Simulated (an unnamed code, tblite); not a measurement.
Ladder of methods for the band gap of 2H MoS2

Reference value: 1.23 eV (measured, room temperature, not corrected to a static lattice, bulk 2H, our sources range from 1.23 to 1.29; as tabulated in Bastos et al. (2019), arXiv:1903.08112).

```json
[
 {"level (code)": "GFN2-xTB (tblite)", "value (eV)": "1.19", "cell (Å³/atom)": "17.17", "difference (eV)": "-0.04"},
 {"level (code)": "rVV10 (unnamed code)", "value (eV)": "0.83", "cell (Å³/atom)": "18.53", "difference (eV)": "-0.40"},
 {"level (code)": "r²SCAN (unnamed code)", "value (eV)": "1.16", "cell (Å³/atom)": "19.01", "difference (eV)": "-0.07"},
 {"level (code)": "HSE06 (unnamed code)", "value (eV)": "1.99", "cell (Å³/atom)": "20.54", "difference (eV)": "+0.76"}
]
```

Leaving aside GFN2-xTB (doubt noted below): Closest of the ranked levels: r²SCAN (-0.07 eV). Among them HSE06 (+0.76 eV) misses by most.

Semilocal Kohn–Sham gaps run low as a rule, and all computed gaps are for a static lattice, while measured ones hold electron–phonon shifts unless said otherwise. Levels without +SOC have no spin–orbit coupling; where heavier elements are present it shifts gaps, mostly down, and can invert bands. The crystal itself was run without spin with rVV10, r²SCAN, HSE06; a magnetic state was not tried in these runs. GFN2-xTB, HSE06: the gap is read on the k mesh or supercell of the run alone and can be too large. GFN2-xTB: the method was fitted mainly to molecules. r²SCAN, HSE06: the relaxed cell lies over 5 % above the published volume, since these levels have no dispersion term to hold the layers together. The c axis is 12.99 Å with r²SCAN and 14.34 Å with HSE06, against 12.42 Å with rVV10. Layers further apart widen the indirect gap of MoS2, so the differences of r²SCAN and HSE06 mix the functional's gap with its wrong layer spacing, most of all for HSE06. Each level is taken at its own relaxed cell. Cutoffs and k meshes differ between the levels. The unnamed code's density-functional and Hartree–Fock values are scalar-relativistic unless marked +SOC, with PAW data made under PBE.

Differences are worked out from the printed values.

The unnamed code is a program for electronic structure.
